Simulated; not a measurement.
In plane-wave PAW PBE, LiBr in the rock salt structure (Fm-3m) relaxes to a = 5.511 Å. Li has 6 nearest neighbours from 2.76 Å (octahedral); Br has 6 nearest neighbours from 2.76 Å (octahedral). Its formation energy from the elements is -1.54 eV/atom, with no fitted shifts.

It is gapped at this level: 4.91 eV (smallest direct gap 4.92 eV). The valence maximum lies on the K–Γ line, 78 % of the way from K and the conduction minimum at Γ. HSE06 on the same cell gives 6.13 eV. Gap from PBE with spin–orbit coupling: 4.74 eV. The electron mass is 0.35 mₑ (isotropic). The hole mass is 0.49, 1.8, 10 mₑ (principal values).

An equation-of-state fit gives a bulk modulus of 25.7 GPa. The relaxed-ion elastic constants in GPa are C11 = 42.1, C12 = 17.6, C44 = 19.2. The elastic constants imply a Debye temperature near 259 K. Perturbation theory gives ε∞ = 3.41. Letting the ions move raises it to ε0 = 17.7. Born charges are Li +1.24, Br -1.24 e. The phonon dispersion is stable (no imaginary branch). Without the LO–TO term the highest mode at Γ lies at 141 cm⁻¹. Bader charges are Li +0.90, Br -0.90 e.

Measured, for comparison: gap (eV) 7.60 [temperature not stated; as given in arXiv:2211.14644] against 4.91 (4.74 with spin–orbit coupling); HSE06 6.13; a (Å) 5.459 [0 K or low temperature; as given in Klaus Doll, Hermann Stoll, Physical review. B, Condensed matter (1998), arXiv:cond-mat/9801031] against 5.511; B₀ (GPa) 26.3 [0 K or low temperature; 4 K; as given in Klaus Doll, Hermann Stoll, Physical review. B, Condensed matter (1998), arXiv:cond-mat/9801031] against 25.7. The calculation is for a static lattice.

The PBE relaxation kept the symmetry of its start. The references are the lowest solids computed at this level, not always the standard phases. Scalar-relativistic: spin–orbit coupling is off unless named, which matters more the heavier the elements.

Potentials: the later of the program's two PAW sets.
